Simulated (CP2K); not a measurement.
# CH3N (methanimine) at PBE/TZV2P-MOLOPT-PBE-GTH (core potential)

What is the vertical ionisation energy of CH3N (methanimine) at PBE/TZV2P-MOLOPT-PBE-GTH (core potential)? 

The results are computed with CP2K 2026.2.

2 further runs of the same task are left out: 2 set aside as unsound or not needed.

**The experiment to reproduce.**

NIST CCCBDB quotes, for the gas: dipole moment 2 D.

The runs below are set against these values where they give the same quantity.

## Step 1: Starting point

CH3N: 5 atoms, total charge 0, spin state singlet. As SMILES, `C=N`. Geometry: relaxed at PBE0-D4/def2-TZVP.

Bond lengths: C1–N2 1.261 Å, C1–H3 1.096 Å, C1–H4 1.092 Å, N2–H5 1.021 Å. Angles: C1–N2–H5 111.0°, N2–C1–H3 124.9°, N2–C1–H4 118.8°, H3–C1–H4 116.3°.

## Step 2: The energy at PBE/TZV2P-MOLOPT-PBE-GTH (core potential)

File gas.inp:

```
&GLOBAL
 PROJECT gas
 RUN_TYPE ENERGY
 PRINT_LEVEL MEDIUM
&END

&FORCE_EVAL
 METHOD QS
 &DFT
  BASIS_SET_FILE_NAME BASIS_MOLOPT_UZH
  POTENTIAL_FILE_NAME POTENTIAL_UZH
  # Quickstep
  &QS
   METHOD GPW
   EPS_DEFAULT 1.0E-10
  &END
  # real-space grids
  &MGRID
   CUTOFF 400
   REL_CUTOFF 50
   NGRIDS 4
  &END
  &POISSON
   PERIODIC NONE
   POISSON_SOLVER MULTIPOLE
  &END
  &SCF
   SCF_GUESS ATOMIC
   EPS_SCF 1.0E-06
   MAX_SCF 150
   ADDED_MOS 10
   &DIAGONALIZATION
    ALGORITHM STANDARD
   &END
   &MIXING
    METHOD DIRECT_P_MIXING
    ALPHA 0.4
   &END
  &END
  &XC
   &XC_FUNCTIONAL PBE
   &END
  &END
  &PRINT
   &MOMENTS
    PERIODIC F
    REFERENCE COM
    MAX_MOMENT 1
   &END
   &MO ON
    ENERGIES T
    OCCUPATION_NUMBERS T
    NDIGITS 6
    &EACH
     QS_SCF 0
    &END
    ADD_LAST NUMERIC
   &END
   &HIRSHFELD OFF
   &END
  &END
 &END
 &SUBSYS
  &CELL
   ABC 8.7 9.8 7.6
   PERIODIC NONE
  &END
  &COORD
   C     -0.037200    -0.386500     0.038000
   N      0.623200     0.654300    -0.225900
   H     -1.090200    -0.400600     0.342700
   H      0.457500    -1.356900    -0.036200
   H      0.046700     1.489800    -0.118600
  &END
  &TOPOLOGY
   &CENTER_COORDINATES
   &END
  &END
  &KIND C
   BASIS_SET TZV2P-MOLOPT-PBE-GTH-q4
   POTENTIAL GTH-PBE-q4
  &END
  &KIND N
   BASIS_SET TZV2P-MOLOPT-PBE-GTH-q5
   POTENTIAL GTH-PBE-q5
  &END
  &KIND H
   BASIS_SET TZV2P-MOLOPT-PBE-GTH-q1
   POTENTIAL GTH-PBE-q1
  &END
 &END
&END
```

On the command line:

```bash
$ OMP_NUM_THREADS=1 cp2k.psmp gas.inp > gas.out
```

Standard output:

```text
CP2K| version string:                                       CP2K version 2026.2
[...]
 GLOBAL| Method name                                                        CP2K
[...]
 GLOBAL| Run type                                                         ENERGY
[...]
 DFT| Spin restricted Kohn-Sham (RKS) calculation                            RKS
 DFT| Multiplicity                                                             1
[...]
 DFT| Charge                                                                   0
[...]
 FUNCTIONAL| PBE:
 QS| Method:                                                                 GPW
[...]
 QS| Density cutoff [a.u.]:                                                200.0
[...]
 QS| Relative density cutoff [a.u.]:                                        25.0
[...]
                             - Atoms:                                          5
[...]
                             - Spherical basis functions:                    100
[...]
 Number of electrons:                                                         12
[...]
     1 P_Mix/Diag. 0.40E+00    0.6     0.76259372       -17.0663654531 -1.71E+01
[...]
    13 DIIS/Diag.  0.10E-05    0.6     0.00000070       -17.3843141567 -7.84E-12
  *** SCF run converged in    13 steps ***
[...]
  Overlap energy of the core charge distribution:               0.00000123716066
  Self energy of the core charge distribution:                -42.39813740605106
  Core Hamiltonian energy:                                     12.93414747002993
  Hartree energy:                                              17.38331533268707
  Exchange-correlation energy:                                 -5.30364079057030
  Total energy:                                               -17.38431415674370
[...]
                     Mulliken Population Analysis
 #  Atom  Element  Kind  Atomic population                           Net charge
       1     C        1          3.692499                              0.307501
       2     N        2          5.305400                             -0.305400
       3     H        3          1.028716                             -0.028716
       4     H        3          0.986467                              0.013533
       5     H        3          0.986917                              0.013083
 # Total charge                             12.000000                 -0.000000
[...]
  Dipole moment [Debye]
    X= -0.1806065E+01 Y= -0.4107161E+00 Z=  0.5546648E+00  Total=      1.9334459
 ENERGY| Total FORCE_EVAL ( QS ) energy [hartree]            -17.384314156743695
[...]
```

Wall time 9 s (1 thread of Arm Neoverse V2, shared host); peak memory 0.56 GiB.

## Step 3: The doublet cation, same level

File job.inp:

```
&FORCE_EVAL
    METHOD QS
    &DFT
        BASIS_SET_FILE_NAME BASIS_MOLOPT_UZH
        POTENTIAL_FILE_NAME POTENTIAL_UZH
        CHARGE 1
        MULTIPLICITY 2
        LSD T
        &QS
            METHOD GPW
            EPS_DEFAULT 1.0E-10
        &END
        &MGRID
            CUTOFF 400
            REL_CUTOFF 50
            NGRIDS 4
        &END
        &POISSON
            PERIODIC NONE
            POISSON_SOLVER MULTIPOLE
        &END
        &SCF
            SCF_GUESS ATOMIC
            EPS_SCF 1.0E-06
            MAX_SCF 40
            &OT ON
                MINIMIZER DIIS
                PRECONDITIONER FULL_SINGLE_INVERSE
            &END
            &OUTER_SCF
                EPS_SCF 1.0E-06
                MAX_SCF 5
            &END
        &END
        &XC
            &XC_FUNCTIONAL PBE
            &END
        &END
        &PRINT
            &MOMENTS
                PERIODIC F
                REFERENCE COM
                MAX_MOMENT 1
            &END
            &MO_CUBES
                NLUMO 1
                NHOMO -1
                WRITE_CUBE F
            &END
            &HIRSHFELD OFF
            &END
        &END
    &END
    &SUBSYS
        &CELL
            ABC [angstrom] 8.7 9.8 7.6
            PERIODIC NONE
        &END
        &COORD
            SCALED T
            C    0.52256322   0.45378061   0.49731579
            N    0.59847126   0.55998469   0.46259211
            H    0.40152874   0.45234184   0.53740789
            H    0.57942529   0.35476020   0.48755263
            H    0.53220690   0.64523980   0.47671053
        &END
        &KIND C
            BASIS_SET TZV2P-MOLOPT-PBE-GTH-q4
            POTENTIAL GTH-PBE-q4
        &END
        &KIND N
            BASIS_SET TZV2P-MOLOPT-PBE-GTH-q5
            POTENTIAL GTH-PBE-q5
        &END
        &KIND H
            BASIS_SET TZV2P-MOLOPT-PBE-GTH-q1
            POTENTIAL GTH-PBE-q1
        &END
    &END
&END
&GLOBAL
    PROJECT_NAME job
    RUN_TYPE ENERGY
    PRINT_LEVEL MEDIUM
&END
```

On the command line:

```bash
$ OMP_NUM_THREADS=1 cp2k.psmp job.inp > job.out
```

Standard output:

```text
CP2K| version string:                                       CP2K version 2026.2
[...]
 GLOBAL| Method name                                                        CP2K
[...]
 GLOBAL| Run type                                                         ENERGY
[...]
 DFT| Spin unrestricted (spin-polarized) Kohn-Sham calculation               UKS
 DFT| Multiplicity                                                             2
[...]
 DFT| Charge                                                                   1
[...]
 FUNCTIONAL| PBE:
 QS| Method:                                                                 GPW
[...]
 QS| Density cutoff [a.u.]:                                                200.0
[...]
 QS| Relative density cutoff [a.u.]:                                        25.0
[...]
                             - Atoms:                                          5
[...]
                             - Spherical basis functions:                    100
[...]
 Number of electrons:                                                          6
[...]
     1 OT DIIS     0.80E-01    1.0     0.11584050       -14.8345232510 -1.48E+01
[...]
     7 OT DIIS     0.80E-01    1.1     0.00000099       -17.0032582425 -1.75E-09
  *** SCF run converged in     7 steps ***
[...]
  Overlap energy of the core charge distribution:               0.00000123716137
  Self energy of the core charge distribution:                -42.39813740605106
  Core Hamiltonian energy:                                     12.55651182030995
  Hartree energy:                                              17.80977177635934
  Exchange-correlation energy:                                 -4.97140567023322
  Total energy:                                               -17.00325824245362
[...]
                     Mulliken Population Analysis
 #  Atom  Element  Kind  Atomic population (alpha,beta) Net charge  Spin moment
       1     C        1         1.737368     1.819051     0.443580    -0.081683
       2     N        2         2.846808     2.055909     0.097283     0.790899
       3     H        3         0.491295     0.346353     0.162352     0.144942
       4     H        3         0.461359     0.379447     0.159194     0.081912
       5     H        3         0.463170     0.399240     0.137591     0.063930
 # Total charge and spin        6.000000     5.000000     1.000000     1.000000
[...]
  Dipole moment [Debye]
    X= -0.1601599E+01 Y= -0.2926173E+00 Z=  0.4844374E+00  Total=      1.6986537
[...]
 HOMO - LUMO gap [eV] :    2.748065
 ENERGY| Total FORCE_EVAL ( QS ) energy [hartree]            -17.003258242453619
[...]
```

It took 51 s on 1 thread of Arm Neoverse V2, shared host; peak memory 0.7 GiB.

## Step 4: Results

Level: PBE/TZV2P-MOLOPT-PBE-GTH (core potential).

```
                                          quantity         value
                        singlet CH3N: total energy  -17.38431 Eh
                       singlet CH3N: dipole moment        1.93 D
                         singlet CH3N: HOMO energy      -6.20 eV
                         singlet CH3N: LUMO energy      -1.62 eV
                       singlet CH3N: HOMO–LUMO gap       4.58 eV
                      doublet cation: total energy  -17.00326 Eh
doublet cation: HOMO energy (highest over α and β)     -16.82 eV
 doublet cation: LUMO energy (lowest over α and β)     -14.38 eV
                              doublet cation: ⟨S²⟩         0.759
vertical ionisation energy (to the doublet cation)     10.369 eV
```

Removing an electron at fixed nuclei costs 10.37 eV (239 kcal/mol). −ε(HOMO) before ionisation, 6.20 eV, is 4.16 eV below this ionisation energy. At PBE/TZV2P-MOLOPT-PBE-GTH: Experiment gives 2.00 D for the dipole moment (NIST CCCBDB), so the computed value is 0.07 D (3 %) too low.
